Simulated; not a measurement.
# Computed properties of Tl

Tl:
```yaml
crystal:
  lattice:
    - [3.46114, 0.00000, 0.00000]
    - [-1.73057, 2.99744, 0.00000]
    - [0.00000, 0.00000, 5.51240]
  atoms:
    - { symbol: Tl, position: [0.33333, 0.66667, 0.75000] }
    - { symbol: Tl, position: [0.66667, 0.33333, 0.25000] }
```

Space group P6_3/mmc (No. 194), hcp (Mg type); conventional cell a = b = 3.4611 Å, c = 5.5124 Å, α = β = 90.00°, γ = 120.00°.

Method: PBEsol in a plane-wave PAW code. Structure relaxed to zero pressure with the same functional. Other levels are named where they apply.

### Cell and energy

| Property | Value |
|---|---|
| Volume per atom | 28.59 Å³ |
| Density | 11.87 g/cm³ |

### Electronic structure

| Quantity | Value |
|---|---|
| Electronic character | metallic (no gap) |
| Density of states at the Fermi level | 0.39 states/eV per atom (mean over ±0.08 eV) |

Measured values beside these (the calculation is for a static lattice, so differences also hold thermal and zero-point effects unless the basis says static lattice):

| quantity | measured | PBEsol | basis and source |
|---|---|---|---|
| V (Å³/atom) | 27.99 | 28.59 | static lattice; 0 K; as given in K. Lejaeghere, V. Van Speybroeck, G. Van Oost et al., Critical reviews in solid state and materials sciences (2013), arXiv:1204.2733 |

The cell was relaxed with PBEsol under the symmetry of its start. Axis ratios of metals converge slowly with the k-mesh, so a and c are less sure than the volume. Spin–orbit coupling is left out wherever it is not named.

Potentials: the earlier of the program's two PAW sets. The files were generated under PBE; for other functionals the program regenerates the frozen cores, and for LDA and PBEsol the local potential too.
